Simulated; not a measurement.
# CO (triplet): correlated methods under varied settings at distance O1–C2 = 4.031 Å, part 2 of 2

Gaussian basis; the settings change from run to run. The steps go on from the part before.

### Step 7. MRCISD+Q(relaxed)(4,3)/6-31G

in.yaml reads:

```yaml
crystal:
  periodic: [false, false, false]
  atoms:
    - {symbol: O, position_ang: [0.000000, 0.000000, 0.000000]}
    - {symbol: C, position_ang: [0.000000, 0.000000, 4.031000]}
basis:
  gaussian: {orbitals: 6-31G, point_charges: [{charge: 1.00, position_ang: [2.642, 0.923, 0.661]}]}
magnetization: {spin_polarized: false, initial_magnetization: 2}
correlation: {method: fic_mrcisd_q_relaxed, electrons: all, active_space: {window: {electrons: 4, orbitals: 3}}}
accuracy: high
scf: {lower_state_search: light}
```

On the command line:

```console
$ dft run in.yaml --threads 1 --pin off --events-out ev --progress --plain --max-ram 2393MiB
```

The log of the run (excerpt; [...] marks lines left out):

```text
Functional definition: HF
  name "HF"
  cite "Fock, Z. Phys. 61, 126 (1930) doi:10.1007/BF01340294"
  parent pbe
[...]
319 factors; integrals over basis functions are off by at most 2.0e-9 eV
[...]
mean field -3057.95104952 eV, -112.3776283161 hartree, gradient 2.8e-8 eV, S^2 2.000000; 23 other end points of the search recorded, 0 dependent functions left out
reference -3057.95104952 eV, -112.3776283161 hartree; 8, 6 occupied and 10, 12 virtual orbitals, 319 factors
state -3057.95104952 eV, -112.3776283161 hartree
contracted CI cycle   1: correlation 0.00000000 eV, 0.0000000000 hartree, residual 1.53e1 eV
contracted CI cycle   2: correlation -2.98612354 eV, -0.1097380161 hartree, residual 3.01e0 eV
contracted CI cycle   3: correlation -3.11893395 eV, -0.1146187085 hartree, residual 8.15e-1 eV
contracted CI cycle   4: correlation -3.12868771 eV, -0.1149771528 hartree, residual 3.95e-1 eV
[...]
contracted CI cycle  52: correlation -3.28179856 eV, -0.1206038726 hartree, residual 8.87e-6 eV
contracted CI cycle  53: correlation -3.28179856 eV, -0.1206038726 hartree, residual 4.00e-6 eV
contracted CI cycle  54: correlation -3.28179856 eV, -0.1206038726 hartree, residual 3.57e-6 eV
contracted CI cycle  55: correlation -3.28179856 eV, -0.1206038726 hartree, residual 2.73e-6 eV
contracted CI cycle  56: correlation -3.28179856 eV, -0.1206038726 hartree, residual 1.45e-6 eV
contracted CI cycle  57: correlation -3.28179856 eV, -0.1206038726 hartree, residual 1.00e-6 eV
contracted CI cycle  58: correlation -3.28179856 eV, -0.1206038726 hartree, residual 7.44e-7 eV
state -3056.94048851 eV, -112.3404908841 hartree; corrected -3060.58093163 eV, -112.4742747010 hartree
state -3057.95104952 eV, -112.3776283161 hartree; corrected -3061.33701348 eV, -112.5020601967 hartree
WARN: 1 active orbitals are nearly empty or full. The corrections depend on them more than the energy does, and are more stable in an active space without them
Total energy: -3061.33701348 eV, -112.5020601967 hartree
```

It took 1.5 s on 1 thread of Arm Neoverse V1, shared host.

From the report: 9 determinants; active occupations 2.00, 1.00, 1.00. The report marks this result as in doubt.

### Step 8. CCSD(T)/6-31G

in.yaml reads:

```yaml
crystal:
  periodic: [false, false, false]
  atoms:
    - {symbol: O, position_ang: [0.000000, 0.000000, 0.000000]}
    - {symbol: C, position_ang: [0.000000, 0.000000, 4.031000]}
basis:
  gaussian: {orbitals: 6-31G, fitting: {mean_field: def2-universal-jkfit}}
magnetization: {spin_polarized: true, initial_magnetization: 2}
hamiltonian: {xc: {name: PBE0}}
correlation: {method: ccsd_t, electrons: valence}
accuracy: high
scf: {lower_state_search: off}
```

Same command.

The log of the run (excerpt; [...] marks lines left out):

```text
Functional definition: PBE0
  name "PBE0"
  cite "Adamo & Barone, J. Chem. Phys. 110, 6158 (1999) doi:10.1063/1.478522"
  cite "Perdew, Burke & Ernzerhof, Phys. Rev. Lett. 77, 3865 (1996) doi:10.1103/PhysRevLett.77.3865"
  parent pbe
[...]
152 factors; integrals over basis functions are off by at most 4.7e-3 eV
[...]
mean field -3068.20899050 eV, -112.7546006940 hartree, gradient 1.9e-8 eV, S^2 2.997587; 0 other end points of the search recorded, 0 dependent functions left out
2 core orbitals not correlated: weight in the atoms' cores, before any rotation towards them, 1.000 or more for the frozen orbitals, at most 0.000 for the correlated occupied ones
reference -3059.26367773 eV, -112.4258665132 hartree; 6, 4 occupied and 10, 12 virtual orbitals, 152 factors
second order -2.05110197 eV of doubles, -0.01945662 eV of singles
cycle   1  -2.47992966 eV  change   -4.1e-1 eV  update   5.4e-2
[...]
cycle  55  -3.29895055 eV  change  -2.1e-10 eV  update  2.8e-10
perturbative correction -0.15518683 eV, -0.0057030107 hartree
WARN: these amplitudes may be one of several solutions (largest doubles amplitude 0.61, level shift 0.00 eV)
Total energy: -3062.71781511 eV, -112.5528037205 hartree
Checks for a lower state left out: stability, starts, cluster_reference, orbital_swaps, neighbouring_geometries, increment
```

Run time: 2.6 s. Hardware: 1 thread of Arm Neoverse V1, shared host.

From the report: ⟨S²⟩ of the determinant 2.998 (pure triplet: 2.00); correlation -3.4541 eV; T1 0.009; largest double amplitude 0.61. The determinant of CCSD(T) (⟨S²⟩ 3.00) is far from a pure spin state, so its energy mixes those of several spin states; high orders of coupled cluster remove much of that, low ones don't. The orbitals are Kohn-Sham ones, so correlation energy and T1 don't compare with those on Hartree-Fock orbitals. The report flags that the cluster equations may have other roots.

### Step 9. MP2 on ROHF/6-31G

in.yaml reads:

```yaml
crystal:
  periodic: [false, false, false]
  atoms:
    - {symbol: O, position_ang: [0.000000, 0.000000, 0.000000]}
    - {symbol: C, position_ang: [0.000000, 0.000000, 4.031000]}
basis:
  gaussian: {orbitals: 6-31G}
magnetization: {spin_polarized: false, initial_magnetization: 2}
correlation: {method: mp2, electrons: all}
```

Same command.

The log of the run (excerpt; [...] marks lines left out):

```text
Functional definition: HF
  name "HF"
  cite "Fock, Z. Phys. 61, 126 (1930) doi:10.1007/BF01340294"
  parent pbe
[...]
202 factors; integrals over basis functions are off by at most 2.4e-4 eV
[...]
mean field -3057.65774182 eV, -112.3668494569 hartree, gradient 3.2e-6 eV, S^2 2.000000; 21 other end points of the search recorded, 0 dependent functions left out
[...]
unrestricted determinant -3059.31497685 eV, -112.4277517209 hartree, S^2 3.0035
reference -3057.65774182 eV, -112.3668494569 hartree; 8, 6 occupied and 10, 12 virtual orbitals, 202 factors
second order -2.43275734 eV of doubles, -0.03328708 eV of singles
Total energy: -3060.12378624 eV, -112.4574749178 hartree
```

Wall time 0.6 s (1 thread of Arm Neoverse V1, shared host).

### Step 10. MRCISD+Q(4,5)/STO-3G

in.yaml reads:

```yaml
crystal:
  periodic: [false, false, false]
  atoms:
    - {symbol: O, position_ang: [0.000000, 0.000000, 0.000000]}
    - {symbol: C, position_ang: [0.000000, 0.000000, 4.031000]}
basis:
  gaussian: {orbitals: STO-3G}
magnetization: {spin_polarized: false, initial_magnetization: 2}
correlation: {method: fic_mrcisd_q, electrons: all, active_space: {window: {electrons: 4, orbitals: 5}, states: [{multiplicity: 3, weights: [1, 0.5, 0.5, 1]}, {multiplicity: 5, weights: [1]}], root: 1}}
```

Same command.

The log of the run (excerpt; [...] marks lines left out):

```text
Functional definition: HF
  name "HF"
  cite "Fock, Z. Phys. 61, 126 (1930) doi:10.1007/BF01340294"
  parent pbe
[...]
131 factors; integrals over basis functions are off by at most 1.3e-8 eV
[...]
mean field -3017.57625654 eV, -110.8938820411 hartree, gradient 3.2e-6 eV, S^2 2.000000; 26 other end points of the search recorded, 0 dependent functions left out
reference -3017.57625654 eV, -110.8938820411 hartree; 8, 6 occupied and 2, 4 virtual orbitals, 131 factors
state -3020.53701677 eV, -111.0026879729 hartree
state -3020.53113272 eV, -111.0024717379 hartree
state -3020.53113272 eV, -111.0024717379 hartree
state -3018.56317625 eV, -110.9301506714 hartree
contracted CI cycle   1: correlation 0.00000000 eV, 0.0000000000 hartree, residual 3.78e0 eV
contracted CI cycle   2: correlation -0.54094979 eV, -0.0198795380 hartree, residual 2.02e0 eV
[...]
state -3020.53701567 eV, -111.0026879324 hartree
contracted CI cycle   1: correlation 0.00000000 eV, 0.0000000000 hartree, residual 3.78e0 eV
contracted CI cycle   2: correlation -0.54095249 eV, -0.0198796374 hartree, residual 2.02e0 eV
contracted CI cycle   3: correlation -0.55320279 eV, -0.0203298275 hartree, residual 1.39e-1 eV
contracted CI cycle   4: correlation -0.55323869 eV, -0.0203311467 hartree, residual 4.83e-3 eV
contracted CI cycle   5: correlation -0.55324131 eV, -0.0203312431 hartree, residual 5.10e-3 eV
contracted CI cycle   6: correlation -0.55324346 eV, -0.0203313223 hartree, residual 7.39e-3 eV
contracted CI cycle   7: correlation -0.55324691 eV, -0.0203314489 hartree, residual 4.59e-3 eV
contracted CI cycle   8: correlation -0.55324866 eV, -0.0203315133 hartree, residual 3.43e-3 eV
contracted CI cycle   9: correlation -0.55324944 eV, -0.0203315419 hartree, residual 9.02e-4 eV
state -3020.53701567 eV, -111.0026879324 hartree; corrected -3021.10345473 eV, -111.0235041840 hartree
Total energy: -3021.09786282 eV, -111.0232986851 hartree
```

Wall time 0.96 s (1 thread of Arm Neoverse V1, shared host).

From the report: 28 determinants; active occupations (of the averaged states) 1.00, 1.00, 0.87, 0.87, 0.25.

### Step 11. All runs side by side

Where basis and cores are those of an earlier FCI/6-31G run (-3062.7623 eV), and the records show the same count of frozen orbitals and kind of state, the miss against it is given; a blank cell means that this couldn't be shown. † marks a result that the program doubts.

| level | correlated | functions | energy (eV) | from FCI (meV) | time |
| --- | --- | --- | --- | --- | --- |
| CCSD on UHF/6-31G † | valence | 18 | -3062.5871 | 175.2 | 4.9 s |
| NEVPT2(4,4)/6-31G | valence | 18 | -3062.0811 |  | 0.75 s |
| CASSCF(4,3)/def2-SVP |  | 28 | -3055.0167 |  | 1.7 s |
| CCSDT on UHF/6-31G † | all | 18 | -3062.8071 |  | 13 s |
| CCSD on ROHF/6-31G † | valence | 18 | -3062.5456 | 216.7 | 3.8 s |
| MRCISD+Q(relaxed)(4,3)/6-31G (beside a point charge) † | all | 18 | -3061.3370 |  | 1.5 s |
| CCSD(T)/6-31G (on PBE0 orbitals) † | valence | 18 | -3062.7178 | 44.5 | 2.6 s |
| MP2 on ROHF/6-31G | all | 18 | -3060.1238 |  | 0.6 s |
| MRCISD+Q(4,5)/STO-3G (excited root 1 of an average) | all | 10 | -3021.0979 |  | 0.96 s |

### Step 12. Results

What follows sums up all 2 parts.

| quantity | value |
| --- | --- |
| runs | 9 |
| quickest | MP2 on ROHF/6-31G, 0.6 s |
| slowest | CCSDT on UHF/6-31G †, 13 s |

Total energies in different bases, with other cores or another treatment of relativity can't be set against each other. CCSDT on UHF/6-31G † took 22 times as long as MP2 on ROHF/6-31G; the jobs differ in more than the method. Among the correlated runs with a miss given, it spans +45 to +217 meV. Cores frozen from Kohn-Sham orbitals shift the total energy.
